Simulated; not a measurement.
Grey tin (α-Sn), treated with PBEsol (PAW).

Run with plane-wave cutoff 520 eV, 20×20×20 k mesh, Fermi–Dirac smearing 0.05 eV, perturbation theory, scalar-relativistic PAW data made under PBE.

Computed at the level's own relaxed cell.

Harmonic phonon frequencies (cm⁻¹; i marks an imaginary mode):

| q point | frequencies |
|---|---|
| Γ | 0 0 0 183 183 183 |
| X | ___ |
| L | ___ |

### Question
Fill in the missing entries.

### Answer

- X, frequencies: 35 35 147 147 176 176
- L, frequencies: 31 31 130 154 182 182

Measured, for comparison: zone-centre TO phonon frequency 200 cm⁻¹ (low temperature, no zero-point or thermal correction; as tabulated in Tanner et al. (2021), arXiv:2110.11888). Computed less measured: zone-centre TO phonon frequency -8 %.

No imaginary mode appears at these points.

Note: the solid has no gap at this level, which affects its response.

The program is an electronic-structure code.
